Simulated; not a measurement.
**C₂H₄O₂S: Born-Oppenheimer dynamics**

Aim: follow C₂H₄O₂S for 20 steps with a Nosé-Hoover thermostat (1500 K) and see how far bonds stretch and how energy moves between motion and potential.

Computed with an electronic-structure code, Gaussian basis. Level: r2SCAN/6-31G* with rVV10 dispersion.

## Step 1: Structure used throughout

An earlier PBE0-D4 in a triple-zeta def2 set relaxation fixed the geometry.

SMILES `CSC(=O)O`, 9 atoms, charge 0, spin multiplicity 1.

Atoms are counted from 1 here; the program's logs count them from 0.

Bond lengths: C1–S2 1.800 Å, C1–H6 1.088 Å, C1–H7 1.091 Å, C1–H8 1.088 Å, S2–C3 1.754 Å, C3–O4 1.198 Å, C3–O5 1.344 Å, O5–H9 0.968 Å. Angles: S2–C1–H6 111.1°, S2–C1–H7 105.5°, S2–C1–H8 111.1°, H6–C1–H7 109.4°, H6–C1–H8 110.3°, H7–C1–H8 109.4°, C1–S2–C3 103.6°, S2–C3–O4 122.2°, S2–C3–O5 113.8°, O4–C3–O5 124.0°, C3–O5–H9 105.8°.

Geometry (Å):

```mol
C2H4O2S
  3D, bonds by distance, orders not assigned

  9  8  0  0  0  0  0  0  0  0999 V2000
   -0.5750   -1.0666   -0.8170 C   0  0
    1.1241   -0.6307   -0.4145 S   0  0
    0.9536    0.7746    0.6208 C   0  0
    1.9000    1.3429    1.0867 O   0  0
   -0.3219    1.1412    0.8336 O   0  0
   -1.0698   -0.2593   -1.3530 H   0  0
   -0.5058   -1.9418   -1.4641 H   0  0
   -1.1361   -1.3234    0.0791 H   0  0
   -0.2805    1.9170    1.4114 H   0  0
  1  2  8  0
  2  3  8  0
  3  4  8  0
  3  5  8  0
  1  6  8  0
  1  7  8  0
  1  8  8  0
  5  9  8  0
M  END
```

## Step 2: The run

Input file in.yaml:

```yaml
crystal:
  periodic: [false, false, false]
  atoms:
    - {symbol: C, position_ang: [-0.575027, -1.066648, -0.817041]}
    - {symbol: S, position_ang: [1.124146, -0.630733, -0.414498]}
    - {symbol: C, position_ang: [0.953594, 0.774601, 0.620807]}
    - {symbol: O, position_ang: [1.900047, 1.342887, 1.086688]}
    - {symbol: O, position_ang: [-0.321916, 1.141150, 0.833554]}
    - {symbol: H, position_ang: [-1.069826, -0.259337, -1.352961]}
    - {symbol: H, position_ang: [-0.505833, -1.941788, -1.464103]}
    - {symbol: H, position_ang: [-1.136130, -1.323399, 0.079082]}
    - {symbol: H, position_ang: [-0.280457, 1.916966, 1.411369]}
basis:
  gaussian: {orbitals: "6-31G*"}
hamiltonian: {xc: {name: r2SCAN}, dispersion: rvv10}
md: {timestep: 1 fs, n_steps: 20, ensemble: nvt_nose_hoover, temperature: 1500, initial_velocities: maxwell_boltzmann, seed: 920}
```

Started as:

```
dft run in.yaml --threads 2 --pin off --events-out ev --progress --plain --max-ram 4352MiB
```

Output, cut to the lines that bear on the results:

```text
Functional definition: r2SCAN+rVV10
  name "r2SCAN+rVV10"
  cite "Furness, Kaplan, Ning, Perdew & Sun, J. Phys. Chem. Lett. 11, 8208 (2020) doi:10.1021/acs.jpclett.0c02405"
  cite "Furness, Kaplan, Ning, Perdew & Sun, J. Phys. Chem. Lett. 11, 9248 (2020) doi:10.1021/acs.jpclett.0c03077"
  cite "Vydrov & Van Voorhis, J. Chem. Phys. 133, 244103 (2010) doi:10.1063/1.3521275"
  cite "Sabatini, Gorni & de Gironcoli, Phys. Rev. B 87, 041108(R) (2013) doi:10.1103/PhysRevB.87.041108"
  cite "Ning et al., Phys. Rev. B 106, 075422 (2022) doi:10.1103/PhysRevB.106.075422"
  parent "r2scan"
[...]
990 factors; their error is unknown
[...]
mean field -17062.38057932 eV, -627.0309209931 hartree, gradient 9.3e-6 eV, S^2 0.000000; 0 other end points of the search recorded, 0 dependent functions left out
[...]
reference -17062.38058569 eV, -627.0309212272 hartree; 24, 24 occupied and 63, 63 virtual orbitals, 990 factors
md step     0: t =     0.00 fs  T =  1500.0 K  F+E_penalty+E_count = -17062.38057932 eV  E_kin = 1.357230 eV  conserved = -17061.02334933 eV  (28 SCF iters)
[...]
md step     5: t =     5.00 fs  T =   858.4 K  F+E_penalty+E_count = -17061.78649676 eV  E_kin = 0.776709 eV  conserved = -17061.01015451 eV  (31 SCF iters)
[...]
md step    10: t =    10.00 fs  T =   859.2 K  F+E_penalty+E_count = -17061.79007271 eV  E_kin = 0.777406 eV  conserved = -17061.01471322 eV  (31 SCF iters)
[...]
md step    15: t =    15.00 fs  T =   666.8 K  F+E_penalty+E_count = -17061.60413146 eV  E_kin = 0.603329 eV  conserved = -17061.00636426 eV  (32 SCF iters)
[...]
md step    19: t =    19.00 fs  T =   505.6 K  F+E_penalty+E_count = -17061.45143445 eV  E_kin = 0.457455 eV  conserved = -17061.00276360 eV  (32 SCF iters)
[...]
md step    20: t =    20.00 fs  T =   534.1 K  F+E_penalty+E_count = -17061.47757700 eV  E_kin = 0.483228 eV  conserved = -17061.00395924 eV  (31 SCF iters)
Total energy: -17061.47758335 eV, -626.9977365033 hartree
Atom 0 at    -0.597922    -0.865669    -0.659484 Å, force     0.724904    -3.180887    -1.449475 eV/Å
Atom 1 at     1.241732    -0.723695    -0.485750 Å, force    -2.206016     1.657206     0.628871 eV/Å
Atom 2 at     0.955459     0.730016     0.587965 Å, force    -1.838806     0.184771    -0.046255 eV/Å
Atom 3 at     1.830556     1.346701     1.104274 Å, force     0.987569     0.477664     0.449970 eV/Å
Atom 4 at    -0.453592     1.163552     0.825968 Å, force     2.233685    -2.833462    -2.050280 eV/Å
Atom 5 at    -1.112985    -0.085536    -1.098262 Å, force    -0.369423     2.536675    -0.811425 eV/Å
Atom 6 at    -0.920638    -1.692737    -1.331247 Å, force     0.786664    -0.200490     0.571085 eV/Å
Atom 7 at    -0.976776    -1.019351     0.307950 Å, force    -0.660407    -0.411952     1.279733 eV/Å
Atom 8 at    -0.278232     1.867128     1.416389 Å, force     0.341830     1.770475     1.427775 eV/Å
Dipole moment:    -0.445367    -0.108019    -0.083054 e Å
```

Wall time 1.9 min (2 threads of Arm Neoverse V1, shared host).

## Step 3: Frames and traces

Step by step, with energies from the first frame:

```csv
time (fs),T (K),potential (meV),conserved (meV),C3–O5 (Å)
0.0,1500,0.0,0.00,1.344
1.0,1373,122.7,8.09,1.335
2.0,1158,328.5,18.78,1.327
3.0,1007,463.3,17.59,1.319
4.0,927,533.0,13.97,1.312
5.0,858,594.1,13.19,1.308
6.0,780,665.2,13.20,1.306
7.0,700,740.3,15.94,1.307
8.0,672,770.6,20.02,1.312
9.0,744,701.1,15.77,1.321
10.0,859,590.5,8.64,1.333
11.0,916,539.5,8.23,1.347
12.0,889,566.6,9.95,1.363
13.0,803,648.3,13.63,1.381
14.0,713,733.3,16.73,1.399
15.0,667,776.4,16.98,1.418
16.0,664,776.0,13.70,1.437
17.0,654,782.5,9.64,1.454
18.0,584,848.5,11.99,1.470
19.0,506,929.1,20.58,1.483
20.0,534,903.0,19.39,1.493
```

Positions (Å) and forces (eV/Å) at 20.0 fs:

```xyz
9

C    -0.598   -0.866   -0.659    0.725   -3.181   -1.449
S     1.242   -0.724   -0.486   -2.206    1.657    0.629
C     0.955    0.730    0.588   -1.839    0.185   -0.046
O     1.831    1.347    1.104    0.988    0.478    0.450
O    -0.454    1.164    0.826    2.234   -2.833   -2.050
H    -1.113   -0.086   -1.098   -0.369    2.537   -0.811
H    -0.921   -1.693   -1.331    0.787   -0.200    0.571
H    -0.977   -1.019    0.308   -0.660   -0.412    1.280
H    -0.278    1.867    1.416    0.342    1.770    1.428
```

## Step 4: Summary of results

```
                              quantity                          value
                                length             20 steps of 1.0 fs
     temperature, first and last frame                    1500, 534 K
              temperature, second half  mean 708 K, from 506 to 916 K
                swing of the potential                        929 meV
largest change of the conserved energy                      20.58 meV
                        range of C3–O5               1.306 to 1.493 Å
```

**Reading.** From 1500 K at the start the temperature swings between 506 and 1500 K: with 9 atoms it has no steady value yet; starting near a minimum, about half of the kinetic energy flows into the potential. The conserved energy moves by 20.58 meV, 2.2 % of the potential's swing, so the step is short enough for this stretch. C3–O5 swings most, by 0.19 Å; no bond breaks. A run of 20 fs gives no averages.
